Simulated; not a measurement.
**CHSi2 (quartet): correlated methods under varied settings**

Aim: run CHSi2 (quartet) at one geometry under a spread of methods and options, and see what each costs and gives.

Program: an electronic-structure code, Gaussian basis. Level of theory: the settings change from run to run. These are calculated values, not measurements.

21 further runs of the same task are left out: 7 that didn't finish, 14 set aside as unsound or not needed.

## Step 1: The system

The geometry is a PBE0/def2-TZVP stationary point (not a proven minimum) of the parent state, kept for this charge and spin.

4 atoms, charge 0, spin multiplicity 4.

Atoms are counted from 1 here; the program's logs count them from 0.

Bond lengths: C1–Si2 1.773 Å, C1–Si3 1.773 Å, C1–H4 1.085 Å, Si2–Si3 2.427 Å. Angles: Si2–C1–Si3 86.4°, Si2–C1–H4 136.8°, Si3–C1–H4 136.8°, C1–Si2–Si3 46.8°, C1–Si3–Si2 46.8°.

## Step 2: MP2 on UHF/6-31G*

in.yaml reads:

```yaml
crystal:
  periodic: [false, false, false]
  atoms:
    - {symbol: C, position_ang: [0.000000, -1.033304, 0.000000]}
    - {symbol: Si, position_ang: [0.000000, 0.258963, 1.213707]}
    - {symbol: Si, position_ang: [0.000000, 0.258963, -1.213707]}
    - {symbol: H, position_ang: [0.000000, -2.118684, 0.000000]}
basis:
  gaussian: {orbitals: "6-31G*"}
magnetization: {spin_polarized: true, initial_magnetization: 3}
correlation: {method: mp2, electrons: outside_noble_gas}
scf: {lower_state_search: off}
```

On the command line:

```console
> dft run in.yaml --threads 1 --pin off --events-out ev --progress --plain --max-ram 2393MiB
```

Output:

```text
Functional definition: HF
  name "HF"
  cite "Fock, Z. Phys. 61, 126 (1930) doi:10.1007/BF01340294"
  parent pbe
  exchange = exact_x
  correlation = 0
these checks for a lower state are left out or cut short: stability, starts, cluster_reference, orbital_swaps, neighbouring_geometries, increment
506 factors; integrals over basis functions are off by at most 9.5e-4 eV
mean field evaluation 1: about -16761.1247 eV, gradient 1.9e1 eV
mean field evaluation 2: about -16761.1776 eV, gradient 1.9e1 eV
mean field evaluation 4: about -16763.2903 eV, gradient 2.0e0 eV
mean field evaluation 8: about -16763.3750 eV, gradient 1.4e-1 eV
mean field evaluation 16: about -16763.3761 eV, gradient 4.3e-3 eV
mean field evaluation 32: about -16764.4400 eV, gradient 3.1e-2 eV
mean field -16764.62824120 eV, -616.0887243909 hartree, gradient 2.7e-6 eV, S^2 4.107707; 0 other end points of the search recorded, 0 dependent functions left out
11 core orbitals not correlated: weight in the atoms' cores, before any rotation towards them, 1.000 or more for the frozen orbitals, at most 0.000 for the correlated occupied ones
reference -16764.62824120 eV, -616.0887243909 hartree; 8, 5 occupied and 36, 39 virtual orbitals, 506 factors
second order -6.54596989 eV of doubles, -0.00000000 eV of singles
Total energy: -16771.17421109 eV, -616.3292843475 hartree
Checks for a lower state left out: stability, starts, cluster_reference, orbital_swaps, neighbouring_geometries, increment
```

Wall time 2.1 s (1 thread of Intel Xeon at 2.50GHz, shared host).

From the report: ⟨S²⟩ of the determinant 4.108 (pure quartet: 3.75).

## Step 3: CCSD on UHF/cc-pVDZ

in.yaml: that of step 2 with these lines changed.

```diff
@@ -8,5 +8,5 @@
 basis:
-  gaussian: {orbitals: "6-31G*"}
+  gaussian: {orbitals: cc-pVDZ}
 magnetization: {spin_polarized: true, initial_magnetization: 3}
-correlation: {method: mp2, electrons: outside_noble_gas}
+correlation: {method: ccsd, electrons: outside_noble_gas, diis_vectors: 1}
 scf: {lower_state_search: off}
```

Same command.

Output (excerpt; [...] marks lines left out):

```text
Functional definition: HF
  name "HF"
  cite "Fock, Z. Phys. 61, 126 (1930) doi:10.1007/BF01340294"
  parent pbe
[...]
546 factors; integrals over basis functions are off by at most 1.5e-3 eV
[...]
mean field -16765.59707626 eV, -616.1243284226 hartree, gradient 5.5e-6 eV, S^2 4.066697; 0 other end points of the search recorded, 0 dependent functions left out
11 core orbitals not correlated: weight in the atoms' cores, before any rotation towards them, 1.000 or more for the frozen orbitals, at most 0.000 for the correlated occupied ones
reference -16765.59707626 eV, -616.1243284226 hartree; 8, 5 occupied and 36, 39 virtual orbitals, 546 factors
second order -6.95415651 eV of doubles, -0.00000000 eV of singles
cycle   1  -7.41479177 eV  change   -4.6e-1 eV  update   1.3e-1
[...]
cycle  40  -8.21028034 eV  change   -7.4e-6 eV  update   8.6e-6
Total energy: -16773.80735659 eV, -616.4260506598 hartree
Checks for a lower state left out: stability, starts, cluster_reference, orbital_swaps, neighbouring_geometries, increment
```

It took 7.5 s on 1 thread of Intel Xeon at 2.50GHz, shared host.

From the report: ⟨S²⟩ of the determinant 4.067 (pure quartet: 3.75); correlation -8.2103 eV; T1 0.081; largest double amplitude 0.10.

## Step 4: MRCISD+Q(relaxed)(5,4)/6-31G

in.yaml: that of step 3 with these lines changed.

```diff
@@ -8,5 +8,5 @@
 basis:
-  gaussian: {orbitals: cc-pVDZ}
-magnetization: {spin_polarized: true, initial_magnetization: 3}
-correlation: {method: ccsd, electrons: outside_noble_gas, diis_vectors: 1}
+  gaussian: {orbitals: 6-31G}
+magnetization: {spin_polarized: false, initial_magnetization: 3}
+correlation: {method: fic_mrcisd_q_relaxed, electrons: valence, active_space: {window: {electrons: 5, orbitals: 4}}}
 scf: {lower_state_search: off}
```

The command is unchanged.

Output (excerpt; [...] marks lines left out):

```text
Functional definition: HF
  name "HF"
  cite "Fock, Z. Phys. 61, 126 (1930) doi:10.1007/BF01340294"
  parent pbe
[...]
439 factors; integrals over basis functions are off by at most 2.4e-4 eV
[...]
mean field -16761.39816262 eV, -615.9700211927 hartree, gradient 3.3e-6 eV, S^2 3.750000; 0 other end points of the search recorded, 0 dependent functions left out
reference -16761.39816262 eV, -615.9700211927 hartree; 19, 16 occupied and 18, 21 virtual orbitals, 439 factors
state -16762.62450481 eV, -616.0150884368 hartree
contracted CI cycle   1: correlation 0.00000000 eV, 0.0000000000 hartree, residual 1.55e1 eV
contracted CI cycle   2: correlation -4.46825977 eV, -0.1642055179 hartree, residual 3.25e0 eV
contracted CI cycle   3: correlation -4.76394183 eV, -0.1750716332 hartree, residual 1.00e0 eV
contracted CI cycle   4: correlation -4.79884137 eV, -0.1763541675 hartree, residual 4.35e-1 eV
contracted CI cycle   5: correlation -4.80604702 eV, -0.1766189702 hartree, residual 2.06e-1 eV
contracted CI cycle   6: correlation -4.80751470 eV, -0.1766729067 hartree, residual 7.55e-2 eV
contracted CI cycle   7: correlation -4.80771561 eV, -0.1766802900 hartree, residual 3.00e-2 eV
contracted CI cycle   8: correlation -4.80774869 eV, -0.1766815057 hartree, residual 1.26e-2 eV
contracted CI cycle   9: correlation -4.80775443 eV, -0.1766817163 hartree, residual 4.96e-3 eV
contracted CI cycle  10: correlation -4.80775531 eV, -0.1766817487 hartree, residual 1.94e-3 eV
contracted CI cycle  11: correlation -4.80775543 eV, -0.1766817531 hartree, residual 6.33e-4 eV
contracted CI cycle  12: correlation -4.80775544 eV, -0.1766817536 hartree, residual 2.08e-4 eV
state -16762.62450481 eV, -616.0150884368 hartree; corrected -16768.11872486 eV, -616.2169972996 hartree
WARN: 1 active orbitals are nearly empty or full. The corrections depend on them more than the energy does, and are more stable in an active space without them
Total energy: -16768.11872486 eV, -616.2169972996 hartree
Checks for a lower state left out: stability, starts, cluster_reference, orbital_swaps, neighbouring_geometries, increment
```

Wall time 4.6 s (1 thread of Intel Xeon at 2.50GHz, shared host).

From the report: 2 determinants; active occupations 2.00, 1.00, 1.00, 1.00. 

## Step 5: BCCD on ROHF/cc-pVDZ

in.yaml: that of step 4 with these lines changed.

```diff
@@ -8,5 +8,4 @@
 basis:
-  gaussian: {orbitals: 6-31G}
+  gaussian: {orbitals: cc-pVDZ}
 magnetization: {spin_polarized: false, initial_magnetization: 3}
-correlation: {method: fic_mrcisd_q_relaxed, electrons: valence, active_space: {window: {electrons: 5, orbitals: 4}}}
-scf: {lower_state_search: off}
+correlation: {method: bccd, electrons: outside_noble_gas}
```

The command is unchanged.

Output (excerpt; [...] marks lines left out):

```text
Functional definition: HF
  name "HF"
  cite "Fock, Z. Phys. 61, 126 (1930) doi:10.1007/BF01340294"
  parent pbe
[...]
546 factors; integrals over basis functions are off by at most 1.5e-3 eV
[...]
mean field -16765.36175335 eV, -616.1156804652 hartree, gradient 2.0e-6 eV, S^2 3.750000; 29 other end points of the search recorded, 0 dependent functions left out
[...]
determinant -16765.36175335 eV, -616.1156804652 hartree, with singles and doubles -16773.72659629 eV, -616.4230827736 hartree
determinant -16764.85522995 eV, -616.0970660737 hartree, with singles and doubles -16773.80106115 eV, -616.4258193065 hartree
determinant -16764.79810521 eV, -616.0949667780 hartree, with singles and doubles -16772.68471715 eV, -616.3847944211 hartree
determinant -16764.70477605 eV, -616.0915369948 hartree, with singles and doubles -16772.70526548 eV, -616.3855495584 hartree
[...]
determinant -16761.93052014 eV, -615.9895849705 hartree, with singles and doubles -16770.93238580 eV, -616.3203974319 hartree
determinant -16765.36175335 eV, -616.1156804652 hartree, with singles and doubles -16773.76296250 eV, -616.4244192071 hartree
determinant -16764.85522995 eV, -616.0970660737 hartree, with singles and doubles -16773.80078451 eV, -616.4258091403 hartree
11 core orbitals not correlated: weight in the atoms' cores, before any rotation towards them, 1.000 or more for the frozen orbitals, at most 0.000 for the correlated occupied ones
reference -16764.85522995 eV, -616.0970660737 hartree; 8, 5 occupied and 36, 39 virtual orbitals, 546 factors
second order -8.29853323 eV of doubles, -0.16697252 eV of singles
cycle   1  -8.93650886 eV  change    9.0e-3 eV  update   1.1e-2
[...]
cycle  10  -8.94084022 eV  change   -1.2e-6 eV  update   1.2e-5
WARN: the results are in doubt because among natural orbitals full CI differs from the method by -0.094 eV
Total energy: -16773.79607017 eV, -616.4256358914 hartree
In doubt: among natural orbitals full CI differs from the method by -0.094 eV
```

Wall time 76 s (1 thread of Intel Xeon at 2.50GHz, shared host).

From the report: correlation -8.9408 eV; largest double amplitude 0.12. Mind the lines of doubt at the end of the log.

## Step 6: HF/6-31G*

in.yaml: that of step 5 with these lines changed.

```diff
@@ -8,4 +8,5 @@
 basis:
-  gaussian: {orbitals: cc-pVDZ}
-magnetization: {spin_polarized: false, initial_magnetization: 3}
-correlation: {method: bccd, electrons: outside_noble_gas}
+  gaussian: {orbitals: "6-31G*"}
+magnetization: {spin_polarized: true, initial_magnetization: 3}
+hamiltonian: {xc: hf}
+output: {orbitals: {seedname: orbitals}}
```

Same command.

Output (excerpt; [...] marks lines left out):

```text
Functional definition: HF
  name "HF"
  cite "Fock, Z. Phys. 61, 126 (1930) doi:10.1007/BF01340294"
  parent pbe
[...]
506 factors; integrals over basis functions are off by at most 9.5e-4 eV
[...]
mean field -16764.62824120 eV, -616.0887243909 hartree, gradient 2.4e-5 eV, S^2 4.107707; 7 other end points of the search recorded, 0 dependent functions left out
reference -16764.62824120 eV, -616.0887243909 hartree; 19, 16 occupied and 36, 39 virtual orbitals, 506 factors
Total energy: -16764.62824120 eV, -616.0887243909 hartree
```

It took 9.5 s on 1 thread of Intel Xeon at 2.50GHz, shared host.

From the report: ⟨S²⟩ of the determinant 4.108 (pure quartet: 3.75).

[end of part 1 of 2]
